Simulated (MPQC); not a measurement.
# [NH4]+ (ammonium): levels of theory compared

We compute a comparison of 5 runs (HF/STO-3G, HF/def2-SVP, BP86/6-31G*, PBE0/def2-SVP, PBE0/pcseg-2) of [NH4]+ (ammonium). 

The calculation is run with MPQC 2.3.1.

**What is known from experiment.**

The rotational data for the gas-phase ion belong to the deuterated isotopologue $\mathrm{NH_3D^+}$, a prolate symmetric top. Its ground-state constant is $B_0 = 131412.1315 \pm 0.013$ MHz ($1\sigma$), from millimetre-wave action spectroscopy of ions in a 4 K trap, fitted together with earlier ro-vibrational data [2]. The $J_K = 1_0$–$0_0$ frequency, equal to $2B_0 - 4D_J$, is $262817 \pm 6$ MHz ($3\sigma$), derived from infrared laser spectra, in a discharge, of the isotopologue's $\nu_4$ band, which is an N–H stretch and not the bend that carries this label in $\mathrm{NH_4^+}$ [1]. Zero-point motion places $B_0$ slightly below the equilibrium constant.

The vibrational values come from infrared spectra of ions in ices. The $\nu_4$ bend lies near 1450 cm$^{-1}$ in unphotolysed HNCO/NH$_3$ ice warmed to 120 K [4], near 1475 cm$^{-1}$ in photolysed H$_2$O/CO$_2$/NH$_3$/O$_2$ ices at 160 K [4], and near 1490 cm$^{-1}$ in ion-irradiated H$_2$O:NH$_3$:CO ice at 13 K [3]. Differences in matrix, counterion and temperature may explain the spread. A broad feature at 3000 cm$^{-1}$ in the HNCO/NH$_3$ ice is assigned to $\nu_1$, following earlier literature, and blends with overtones and combinations [4]. That stretch is infrared-inactive in the free tetrahedral ion, so the feature is a doubtful measure of its frequency.

Sources

[1] "Improved determination of the 1(0)-0(0) rotational frequency of NH3D+ from the high resolution spectrum of the v4 infrared band" (2013, arXiv:1306.3792)
[2] "Laboratory rotational ground state transitions of NH$_3$D$^+$ and CF$^+$" (2016, arXiv:1607.02369)
[3] "Radiolysis of ammonia-containing ices by energetic, heavy and highly charged ions inside dense astrophysical environments" (2009, arXiv:0910.3595)
[4] "Origin of the 6.85 micron band near young stellar objects: The ammonium ion (NH4+) revisited" (2002, arXiv:astro-ph/0212230)

This is context; the session makes no direct comparison.

## Step 1: The structure to begin with

The species is [NH4]+ (5 atoms), meant as a singlet with charge +1. SMILES: `[NH4+]`. Geometry: relaxed at GFN2-xTB.

Bond lengths: N1–H2 1.030 Å, N1–H3 1.029 Å, N1–H4 1.030 Å, N1–H5 1.030 Å. Angles: H2–N1–H3 109.5°, H2–N1–H4 109.4°, H2–N1–H5 109.5°, H3–N1–H4 109.5°, H3–N1–H5 109.4°, H4–N1–H5 109.5°.

## Step 2: Energy and gradient at HF/STO-3G (run 1)

Input file mol.in:

```
% H4N
molecule<Molecule>: (
  symmetry = c1
  unit = angstrom
  { atoms geometry } = {
    N  [ 0.000080     0.000050    -0.000010 ]
    H  [ 0.455870    -0.450720     0.805650 ]
    H  [ -0.977900     0.217540     0.236550 ]
    H  [ 0.024080    -0.637350    -0.808220 ]
    H  [ 0.497880     0.870480    -0.233970 ]
  }
)
basis<GaussianBasisSet>: (
  name = "STO-3G"
  molecule = $:molecule
  basisdir = "."
  puream = yes
)
mpqc: (
  checkpoint = no
  savestate = no
  restart = no
  do_energy = yes
  do_gradient = yes
  optimize = no
  mole<CLHF>: (
    molecule = $:molecule
    basis = $:basis
    total_charge = 1
    memory = 1000000000
    print_evals = yes
    print_npa = yes
    maxiter = 120
    value_accuracy = 1e-08
    guess_wavefunction<CLHF>: (
      molecule = $:molecule
      total_charge = 1
      memory = 1000000000
      value_accuracy = 1e-3
      basis<GaussianBasisSet>: (
        name = "STO-2G"
        molecule = $:molecule
      )
    )
  )
)
```

The basis set STO-3G is read from a file made from the Basis Set Exchange's data (not shown).

Command:

```console
$ mpqc -o mol.out mol.in
```

Output:

```text
MPQC: Massively Parallel Quantum Chemistry
[...]
  LUMO is     6   A =   0.228580
  total scf energy =  -55.8680752962
[...]
Value of the MolecularEnergy:  -55.8680752962
  Gradient of the MolecularEnergy:
      1   -0.0001176386
      2    0.0000143392
      3    0.0000551684
      4   -0.0066137389
      5    0.0064262862
      6   -0.0116457870
      7    0.0142927543
      8   -0.0031390932
      9   -0.0034546554
     10   -0.0003460366
     11    0.0091295552
     12    0.0116919540
[...]
      symmetry = c1
[...]
```

Run time: 0.08 s. Hardware: 1 thread of Arm Neoverse V1, shared host.

## Step 3: Energy and gradient at HF/def2-SVP (run 2)

Input file job.in:

```
% emacs should use -*- KeyVal -*- mode
molecule<Molecule>: (
   symmetry = c1
   unit = angstrom
   { atoms geometry } = {
      N  [ 0.000080     0.000050    -0.000010 ]
      H  [ 0.455870    -0.450720     0.805650 ]
      H  [ -0.977900     0.217540     0.236550 ]
      H  [ 0.024080    -0.637350    -0.808220 ]
      H  [ 0.497880     0.870480    -0.233970 ]
   }
)
basis<GaussianBasisSet>: (
   name = "def2-SVP"
   molecule = $:molecule
   basisdir = "."
   puream = yes
)
mpqc: (
   checkpoint = no
   savestate = no
   restart = no
   do_energy = yes
   do_gradient = yes
   optimize = no
   mole<CLHF>: (
      molecule = $:molecule
      basis = $:basis
      total_charge = 1
      memory = 1000000000
      print_evals = yes
      print_npa = yes
      maxiter = 120
      value_accuracy = 1e-08
      guess_wavefunction<CLHF>: (
         molecule = $:molecule
         total_charge = 1
         memory = 1000000000
         value_accuracy = 1e-3
         basis<GaussianBasisSet>: (
            name = "STO-3G"
            molecule = $:molecule
         )
      )
   )
)
```

The basis set def2-SVP is read from a file made from the Basis Set Exchange's data (not shown).

Command:

```console
$ mpqc job.in > job.out
```

Output:

```text
MPQC: Massively Parallel Quantum Chemistry
[...]
  LUMO is     6   A =  -0.093046
  total scf energy =  -56.4983373728
[...]
Value of the MolecularEnergy:  -56.4983373728
  Gradient of the MolecularEnergy:
      1   -0.0000691230
      2    0.0000186706
      3    0.0000369904
      4    0.0050421985
      5   -0.0050799190
      6    0.0089485418
      7   -0.0107500778
      8    0.0024234822
      9    0.0026024821
     10    0.0002677029
     11   -0.0071471778
     12   -0.0089678691
[...]
      symmetry = c1
[...]
```

Run time: 0.38 s. Hardware: 1 thread of Arm Neoverse V1, shared host.

## Step 4: Energy and gradient at BP86/6-31G(d) (spherical functions) (run 3)

Input file run.in:

```
% H4N
molecule<Molecule>: (
    symmetry = c1
    unit = angstrom
    { atoms geometry } = {
        N  [ 0.000080       0.000050      -0.000010 ]
        H  [ 0.455870      -0.450720       0.805650 ]
        H  [ -0.977900       0.217540       0.236550 ]
        H  [ 0.024080      -0.637350      -0.808220 ]
        H  [ 0.497880       0.870480      -0.233970 ]
    }
)
basis<GaussianBasisSet>: (
    name = "6-31G*"
    molecule = $:molecule
    basisdir = "."
    puream = yes
)
mpqc: (
    checkpoint = no
    savestate = no
    restart = no
    do_energy = yes
    do_gradient = yes
    optimize = no
    mole<CLKS>: (
        molecule = $:molecule
        basis = $:basis
        total_charge = 1
        memory = 1000000000
        print_evals = yes
        print_npa = yes
        maxiter = 120
        value_accuracy = 1e-08
        functional<StdDenFunctional>: ( name = "BP86" )
        integrator<RadialAngularIntegrator>: ( grid = xfine )
        guess_wavefunction<ExtendedHuckelWfn>: (
            molecule = $:molecule
            total_charge = 1
            multiplicity = 1
            basis<GaussianBasisSet>: (
                name = "STO-3G"
                molecule = $:molecule
            )
        )
    )
)
```

The basis set 6-31G* is read from a file made from the Basis Set Exchange's data (not shown).

Command:

```console
$ mpqc -o run.out run.in
```

Output:

```text
MPQC: Massively Parallel Quantum Chemistry
[...]
  CLSCF::init: total charge = 1
[...]
  nbasis = 22
[...]
  Integrated electron density error = -0.000110424375
  iter     1 energy =  -56.4832150629 delta = 1.55179e-01
  Integrated electron density error = -0.000002537652
  iter     2 energy =  -56.5969138006 delta = 7.09467e-02
[...]
  Integrated electron density error = -0.000000025748
  iter     7 energy =  -56.8914573999 delta = 7.44246e-06
  Integrated electron density error = -0.000000025758
  iter     8 energy =  -56.8914573999 delta = 6.70157e-07
  Integrated electron density error = -0.000000025758
  iter     9 energy =  -56.8914573999 delta = 1.97177e-07
[...]
  LUMO is     6   A =  -0.226574
  total scf energy =  -56.8914573999
[...]
  Integrated electron density error = -0.000000024452
  Total Gradient:
[...]
Value of the MolecularEnergy:  -56.8914573999
  Gradient of the MolecularEnergy:
      1   -0.0000773285
      2    0.0000122676
      3    0.0000378940
      4   -0.0027655938
      5    0.0026455423
      6   -0.0048527704
      7    0.0060030623
      8   -0.0013044090
      9   -0.0014502351
     10   -0.0001443968
     11    0.0037750085
     12    0.0048768637
[...]
        symmetry = c1
[...]
```

Wall time 4.5 s (1 thread of Arm Neoverse V1, shared host).

Run 4 isn't shown in full; the table further down has it.

## Step 5: Energy and forces at PBE0/pcseg-2 (run 5)

Input file input.in:

```
% emacs should use -*- KeyVal -*- mode
molecule<Molecule>: (
   symmetry = c1
   unit = bohr
   { atoms geometry } = {
      N  [ 0.00015118     0.00009449    -0.00001890 ]
      H  [ 0.86146945    -0.85173736     1.52245785 ]
      H  [ -1.84796318     0.41109102     0.44701471 ]
      H  [ 0.04550461    -1.20441695    -1.52731445 ]
      H  [ 0.94085684     1.64496880    -0.44213922 ]
   }
)
basis<GaussianBasisSet>: (
   name = "pcseg-2"
   molecule = $:molecule
   basisdir = "."
   puream = yes
)
mpqc: (
   checkpoint = no
   savestate = no
   restart = no
   do_energy = yes
   do_gradient = yes
   optimize = no
   mole<CLKS>: (
      molecule = $:molecule
      basis = $:basis
      total_charge = 1
      memory = 1000000000
      print_evals = yes
      print_npa = yes
      maxiter = 120
      value_accuracy = 1e-08
      functional<SumDenFunctional>: (
         a0 = 0.25
         coefs = [ 0.75 1 ]
         funcs: [ <PBEXFunctional>: () <PBECFunctional>: () ]
      )
      integrator<RadialAngularIntegrator>: ( grid = xfine )
      guess_wavefunction<CLHF>: (
         molecule = $:molecule
         total_charge = 1
         memory = 1000000000
         value_accuracy = 1e-3
         basis<GaussianBasisSet>: (
            name = "STO-2G"
            molecule = $:molecule
         )
      )
   )
)
```

The basis set pcseg-2 is read from a file made from the Basis Set Exchange's data (not shown).

Command:

```console
$ mpqc -o input.out input.in
```

Output:

```text
MPQC: Massively Parallel Quantum Chemistry
[...]
  Integrated electron density error = -0.000127333252
  iter     1 energy =  -56.7132956732 delta = 4.24637e-02
  Integrated electron density error = -0.000004955902
  iter     2 energy =  -56.8103572126 delta = 1.54666e-02
[...]
  Integrated electron density error = -0.000000023135
  iter    18 energy =  -56.8560593744 delta = 2.57496e-08
  Integrated electron density error = -0.000000023135
  iter    19 energy =  -56.8560593744 delta = 2.76401e-08
  Integrated electron density error = -0.000000023135
  iter    20 energy =  -56.8560593744 delta = 1.08322e-08
[...]
  LUMO is     6   A =  -0.230134
  total scf energy =  -56.8560593744
[...]
  Integrated electron density error = -0.000000023136
  Total Gradient:
[...]
Value of the MolecularEnergy:  -56.8560593744
  Gradient of the MolecularEnergy:
      1   -0.0000703482
      2    0.0000136923
      3    0.0000358286
      4    0.0026218808
      5   -0.0026794948
      6    0.0046687508
      7   -0.0055590959
      8    0.0012663738
      9    0.0013466097
     10    0.0001397250
     11   -0.0037558603
     12   -0.0046750118
[...]
        symmetry = c1
[...]
```

Run time: 95 s. Hardware: 1 thread of Arm Neoverse V1, shared host; peak memory 0.51 GiB.

## Step 6: All runs side by side

| run | level | starting guess | integration grid | energy (Eh) | HOMO energy (eV) | LUMO energy (eV) | HOMO–LUMO gap (eV) | wall time |
| --- | --- | --- | --- | --- | --- | --- | --- | --- |
| 1 | HF/STO-3G | STO-2G | – | -55.868075 | -27.27 | 6.22 | 33.49 | 0.08 s |
| 2 | HF/def2-SVP | STO-3G | – | -56.498337 | -27.17 | -2.53 | 24.63 | 0.38 s |
| 3 | BP86/6-31G* (spherical functions) | huckel STO-3G | xfine | -56.891457 | -21.11 | -6.17 | 14.95 | 4.5 s |
| 4 | PBE0/def2-SVP | STO-3G | xfine | -56.788642 | -22.73 | -5.51 | 17.23 | 10 s |
| 5 | PBE0/pcseg-2 | STO-2G | xfine | -56.856059 | -22.71 | -6.26 | 16.45 | 95 s |

## Step 7: Summary of results

| quantity | value |
| --- | --- |
| run 5: total energy | -56.85606 Eh |
| run 5: HOMO energy | -22.71 eV |
| run 5: LUMO energy | -6.26 eV |
| run 5: HOMO–LUMO gap | 16.45 eV |
| run 5: largest force on an atom | 0.311 eV/Å |

The HOMO–LUMO gap runs from 14.95 eV (BP86/6-31G*) to 33.49 eV (HF/STO-3G). The two ends differ in method and basis. Totals of different functionals can't be ranked against each other. In run 1 the basis is minimal, so the values are rough. All runs together took 1.8 min, the longest 95 s.
